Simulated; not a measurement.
# AlNH2 (singlet): correlated methods under varied settings at distance Al1–H3 = 3.438 Å, part 2 of 2

Gaussian basis; the settings change from run to run. Earlier steps stand in the parts before.

### Step 5. CCSDT(Q)/B on RHF/cc-pVDZ

Contents of in.yaml:

```yaml
crystal:
  periodic: [false, false, false]
  atoms:
    - {symbol: Al, position_ang: [0.000000, -0.056445, 0.195852]}
    - {symbol: N, position_ang: [0.000000, 0.002789, -1.417034]}
    - {symbol: H, position_ang: [0.000000, 0.202386, 3.624094]}
    - {symbol: H, position_ang: [0.000000, -0.148729, -2.402911]}
basis:
  gaussian: {orbitals: cc-pVDZ}
magnetization: {spin_polarized: false}
correlation: {method: ccsdt_q_b, electrons: outside_noble_gas}
```

Run with:

```console
dft run in.yaml --threads 1 --pin off --events-out ev --progress --plain --max-ram 2393MiB
```

The program printed:

```text
Functional definition: HF
  name "HF"
  cite "Fock, Z. Phys. 61, 126 (1930) doi:10.1007/BF01340294"
  parent pbe
  exchange = exact_x
  correlation = 0
750 factors; integrals over basis functions are off by at most 1.5e-7 eV
mean field evaluation 1: about -8080.4141 eV, gradient 5.1e1 eV
mean field evaluation 2: about -8080.4161 eV, gradient 5.1e1 eV
mean field evaluation 4: about -8086.8523 eV, gradient 2.0e1 eV
mean field evaluation 8: about -8089.0905 eV, gradient 2.1e-1 eV
mean field evaluation 16: about -8080.4152 eV, gradient 5.1e1 eV
mean field evaluation 32: about -8089.0919 eV, gradient 2.0e-6 eV
mean field evaluation 64: about -8085.8585 eV, gradient 1.0e-2 eV
mean field evaluation 96: about -8085.8564 eV, gradient 1.2e-1 eV
mean field -8089.09194633 eV, -297.2686460443 hartree, gradient 2.2e-6 eV, S^2 0.000000; 3 other end points of the search recorded, 0 dependent functions left out; unrestricted orbitals would lower it
mean field evaluation 128: about -8091.7160 eV, gradient 1.3e-1 eV
determinant -8089.09194633 eV, -297.2686460443 hartree, with singles and doubles -8097.83653332 eV, -297.5900036889 hartree
determinant -8085.85851266 eV, -297.1498195484 hartree, with singles and doubles -8095.87595572 eV, -297.5179537909 hartree
mean field evaluation 160: about -8091.7162 eV, gradient 1.4e-2 eV
mean field evaluation 192: about -8092.2675 eV, gradient 2.3e-1 eV
mean field evaluation 224: about -8083.1605 eV, gradient 1.6e1 eV
mean field evaluation 256: about -8092.1563 eV, gradient 4.7e-1 eV
mean field evaluation 288: about -8092.2084 eV, gradient 5.4e-1 eV
mean field evaluation 320: about -8092.2201 eV, gradient 8.5e-2 eV
mean field evaluation 352: about -8086.2972 eV, gradient 1.5e1 eV
mean field evaluation 384: about -8087.8138 eV, gradient 7.6e0 eV
mean field evaluation 416: about -8092.2805 eV, gradient 1.1e-1 eV
unrestricted determinant -8092.28732194 eV, -297.3860739320 hartree, S^2 1.1934
6 core orbitals not correlated: weight in the atoms' cores, before any rotation towards them, 1.000 or more for the frozen orbitals, at most 0.000 for the correlated occupied ones
reference -8089.09194633 eV, -297.2686460443 hartree; 5, 5 occupied and 31, 31 virtual orbitals, 750 factors
second order -7.47812958 eV of doubles, -0.00000000 eV of singles
cycle   1  -7.40122159 eV  change   -7.4e-1 eV  update   1.7e-1
cycle   2  -8.17393929 eV  change   -7.7e-1 eV  update   1.2e-1
cycle   3  -8.45375705 eV  change   -2.8e-1 eV  update   9.1e-2
cycle   4  -8.74143665 eV  change   -2.9e-1 eV  update   6.6e-2
cycle   5  -8.92949244 eV  change   -1.9e-1 eV  update   4.9e-2
cycle   6  -9.28238103 eV  change   -3.5e-1 eV  update   3.5e-2
cycle   7  -9.24661514 eV  change    3.6e-2 eV  update   9.5e-3
cycle   8  -9.23366520 eV  change    1.3e-2 eV  update   7.6e-3
cycle   9  -9.26933716 eV  change   -3.6e-2 eV  update   5.8e-3
cycle  10  -9.28132435 eV  change   -1.2e-2 eV  update   4.5e-3
cycle  11  -9.24579867 eV  change    3.6e-2 eV  update   4.2e-3
cycle  12  -9.24509108 eV  change    7.1e-4 eV  update   4.2e-3
cycle  13  -9.27260533 eV  change   -2.8e-2 eV  update   4.0e-3
cycle  14  -9.27192548 eV  change    6.8e-4 eV  update   2.1e-3
cycle  15  -9.27313732 eV  change   -1.2e-3 eV  update   1.8e-3
cycle  16  -9.27137617 eV  change    1.8e-3 eV  update   1.6e-3
cycle  17  -9.27185921 eV  change   -4.8e-4 eV  update   7.5e-4
cycle  18  -9.27187125 eV  change   -1.2e-5 eV  update   3.7e-4
cycle  19  -9.27184333 eV  change    2.8e-5 eV  update   1.7e-4
cycle  20  -9.27186130 eV  change   -1.8e-5 eV  update   9.6e-5
cycle  21  -9.27188032 eV  change   -1.9e-5 eV  update   5.2e-5
cycle  22  -9.27192857 eV  change   -4.8e-5 eV  update   2.8e-5
cycle  23  -9.27192600 eV  change    2.6e-6 eV  update   1.7e-5
cycle  24  -9.27193473 eV  change   -8.7e-6 eV  update   6.1e-6
cycle  25  -9.27194229 eV  change   -7.6e-6 eV  update   3.8e-6
cycle  26  -9.27194967 eV  change   -7.4e-6 eV  update   1.8e-6
cycle  27  -9.27195199 eV  change   -2.3e-6 eV  update   1.3e-6
cycle  28  -9.27195562 eV  change   -3.6e-6 eV  update   9.5e-7
cycle  29  -9.27195588 eV  change   -2.6e-7 eV  update   6.0e-7
perturbative correction -0.08392763 eV, -0.0030842836 hartree
WARN: these amplitudes may be one of several solutions (largest doubles amplitude 0.64, level shift 2.73 eV)
Total energy: -8098.44782984 eV, -297.6124684216 hartree
```

Run time: 16 s. Hardware: 1 thread of Arm Neoverse V1, shared host.

From the report: correlation -9.3559 eV; T1 0.060; largest double amplitude 0.64. The report flags that the cluster equations may have other roots.

### Step 6. CCSD(T) on UHF/cc-pVDZ

Changes to in.yaml since step 5:

```diff
@@ -9,3 +9,3 @@
   gaussian: {orbitals: cc-pVDZ}
-magnetization: {spin_polarized: false}
-correlation: {method: ccsdt_q_b, electrons: outside_noble_gas}
+magnetization: {spin_polarized: true, initial_magnetization: 0}
+correlation: {method: ccsd_t, electrons: all}
```

Launched as before.

The program printed:

```text
Functional definition: HF
  name "HF"
  cite "Fock, Z. Phys. 61, 126 (1930) doi:10.1007/BF01340294"
  parent pbe
  exchange = exact_x
  correlation = 0
404 factors; integrals over basis functions are off by at most 1.3e-3 eV
mean field evaluation 1: about -8080.3931 eV, gradient 3.6e1 eV
mean field evaluation 2: about -8080.4232 eV, gradient 3.6e1 eV
mean field evaluation 4: about -8086.8391 eV, gradient 1.4e1 eV
mean field evaluation 8: about -8089.0851 eV, gradient 4.2e-1 eV
mean field evaluation 16: about -8089.5936 eV, gradient 3.1e0 eV
mean field evaluation 32: about -8091.7161 eV, gradient 2.9e-4 eV
mean field evaluation 64: about -8092.2555 eV, gradient 2.7e-1 eV
mean field evaluation 96: about -8089.0908 eV, gradient 1.1e-1 eV
mean field evaluation 128: about -8091.7161 eV, gradient 2.3e-6 eV
mean field evaluation 160: about -8091.9084 eV, gradient 3.1e0 eV
mean field evaluation 192: about -8091.1321 eV, gradient 9.8e0 eV
mean field evaluation 224: about -8092.2690 eV, gradient 9.1e-1 eV
mean field evaluation 256: about -8092.2202 eV, gradient 2.9e-3 eV
mean field evaluation 288: about -8092.2772 eV, gradient 3.0e-1 eV
mean field evaluation 320: about -8083.0144 eV, gradient 1.4e1 eV
mean field evaluation 352: about -8091.3273 eV, gradient 3.3e0 eV
mean field evaluation 384: about -8091.6823 eV, gradient 3.1e-1 eV
mean field evaluation 416: about -8092.2160 eV, gradient 1.5e-1 eV
mean field evaluation 448: about -8092.2203 eV, gradient 4.6e-4 eV
mean field evaluation 480: about -8092.2643 eV, gradient 9.5e-1 eV
mean field evaluation 512: about -8091.3729 eV, gradient 2.4e-2 eV
mean field evaluation 544: about -8089.7004 eV, gradient 3.4e-2 eV
mean field evaluation 576: about -8089.4173 eV, gradient 9.8e0 eV
mean field evaluation 608: about -8088.4866 eV, gradient 1.2e-3 eV
mean field evaluation 640: about -8084.1943 eV, gradient 1.5e1 eV
mean field evaluation 672: about -8092.2235 eV, gradient 2.7e-1 eV
mean field evaluation 704: about -8088.4865 eV, gradient 2.0e-2 eV
mean field evaluation 736: about -8087.8307 eV, gradient 6.6e-1 eV
mean field evaluation 768: about -8088.1791 eV, gradient 2.2e-2 eV
mean field evaluation 800: about -8089.7004 eV, gradient 2.1e-2 eV
mean field evaluation 832: about -8087.6769 eV, gradient 6.1e0 eV
mean field evaluation 864: about -8088.2927 eV, gradient 5.3e-4 eV
mean field evaluation 896: about -8088.2482 eV, gradient 7.1e-3 eV
mean field evaluation 928: about -8086.0715 eV, gradient 4.1e-1 eV
mean field evaluation 960: about -8086.4191 eV, gradient 4.7e-1 eV
mean field evaluation 992: about -8086.4448 eV, gradient 2.3e0 eV
mean field evaluation 1024: about -8085.9062 eV, gradient 4.2e0 eV
mean field evaluation 1056: about -8092.2162 eV, gradient 2.6e-1 eV
mean field evaluation 1088: about -8091.4275 eV, gradient 5.0e0 eV
mean field evaluation 1120: about -8092.2292 eV, gradient 4.3e-1 eV
mean field evaluation 1152: about -8092.2858 eV, gradient 1.0e-1 eV
mean field evaluation 1184: about -8092.2868 eV, gradient 7.0e-2 eV
mean field evaluation 1216: about -8087.6645 eV, gradient 1.3e0 eV
mean field evaluation 1248: about -8087.0461 eV, gradient 2.9e0 eV
mean field evaluation 1280: about -8088.1466 eV, gradient 1.2e-2 eV
mean field evaluation 1312: about -8084.8387 eV, gradient 1.6e1 eV
mean field evaluation 1344: about -8091.7161 eV, gradient 2.6e-4 eV
mean field evaluation 1376: about -8092.1813 eV, gradient 2.0e-1 eV
mean field evaluation 1408: about -8092.2209 eV, gradient 2.3e-1 eV
mean field evaluation 1440: about -8092.2201 eV, gradient 2.4e-2 eV
mean field evaluation 1472: about -8087.5043 eV, gradient 6.7e0 eV
mean field evaluation 1504: about -8089.6481 eV, gradient 8.3e-1 eV
mean field evaluation 1536: about -8087.5137 eV, gradient 1.2e1 eV
mean field evaluation 1568: about -8088.1466 eV, gradient 1.4e-3 eV
mean field -8092.28719557 eV, -297.3860692880 hartree, gradient 3.9e-6 eV, S^2 1.193336; 24 other end points of the search recorded, 0 dependent functions left out
determinant -8092.28719557 eV, -297.3860692880 hartree, with singles and doubles -8098.06457507 eV, -297.5983840684 hartree
determinant -8092.22025664 eV, -297.3836093277 hartree, with singles and doubles -8097.99454873 eV, -297.5958106479 hartree
determinant -8091.71606563 eV, -297.3650806496 hartree, with singles and doubles -8098.10162733 eV, -297.5997457140 hartree
determinant -8091.61322084 eV, -297.3613011735 hartree, with singles and doubles -8098.13174761 eV, -297.6008526139 hartree
determinant -8091.37291863 eV, -297.3524702302 hartree, with singles and doubles -8097.92374575 eV, -297.5932086864 hartree
determinant -8089.70044993 eV, -297.2910081390 hartree, with singles and doubles -8094.58530147 eV, -297.4705231222 hartree
determinant -8089.66864216 eV, -297.2898392250 hartree, with singles and doubles -8094.55310495 eV, -297.4693399218 hartree
determinant -8089.09183536 eV, -297.2686419660 hartree, with singles and doubles -8098.01658831 eV, -297.5966205878 hartree
determinant -8092.28719557 eV, -297.3860692880 hartree, with singles and doubles -8098.14037433 eV, -297.6011696398 hartree
determinant -8092.22025664 eV, -297.3836093277 hartree, with singles and doubles -8097.99511299 eV, -297.5958313842 hartree
determinant -8091.71606563 eV, -297.3650806496 hartree, with singles and doubles -8098.12857881 eV, -297.6007361626 hartree
determinant -8091.61322084 eV, -297.3613011735 hartree, with singles and doubles -8098.14594690 eV, -297.6013744279 hartree
determinant -8091.37291863 eV, -297.3524702302 hartree, with singles and doubles -8098.23628395 eV, -297.6046942536 hartree
determinant -8089.09183536 eV, -297.2686419660 hartree, with singles and doubles -8098.00506609 eV, -297.5961971538 hartree
mean field evaluation 1600: about -8091.6132 eV, gradient 1.6e-4 eV
reference -8091.61322087 eV, -297.3613011746 hartree; 11, 11 occupied and 31, 31 virtual orbitals, 404 factors
second order -6.25943113 eV of doubles, -0.00000000 eV of singles
cycle   1  -6.53271542 eV  change    1.1e-5 eV  update   6.0e-5
cycle   2  -6.53272790 eV  change   -1.2e-5 eV  update   1.7e-5
perturbative correction -0.33711914 eV, -0.0123888999 hartree
WARN: the results are in doubt because among natural orbitals full CI differs from the method by -0.087 eV
Total energy: -8098.48306792 eV, -297.6137633970 hartree
In doubt: among natural orbitals full CI differs from the method by -0.087 eV
```

Run time: 36 s. Hardware: 1 thread of Arm Neoverse V1, shared host.

From the report: ⟨S²⟩ of the determinant 1.004 (pure singlet: 0.00); correlation -6.8698 eV; T1 0.028; largest double amplitude 0.12. The determinant is far from a pure spin state, so its energy mixes those of several spin states (harmless only where they are near-degenerate, as at dissociation). The program marks this result as in doubt; its last lines say why.

### Step 7. All runs side by side

 † marks a result that the program doubts.

```csv
level,correlated,functions,energy (eV),time
CCSDT on RHF/cc-pVDZ †,valence,42,-8098.3639,8 s
MP2 on RHF/6-31G,outside noble gas,26,-8093.3458,0.39 s
CISD/6-31G,outside noble gas,26,-8093.4788,0.63 s
CCSDT(Q)/B on RHF/cc-pVDZ †,outside noble gas,42,-8098.4478,16 s
CCSD(T) on UHF/cc-pVDZ †,all,42,-8098.4831,36 s
```

### Step 8. What came out

This closing draws on all 2 parts.

| quantity | value |
| --- | --- |
| runs | 5 |
| quickest | MP2 on RHF/6-31G, 0.39 s |
| slowest | CCSD(T) on UHF/cc-pVDZ †, 36 s |

What this shows: Total energies in different bases, with other cores or another treatment of relativity can't be set against each other. CCSD(T) on UHF/cc-pVDZ † took 91 times as long as MP2 on RHF/6-31G; the jobs differ in more than the method.
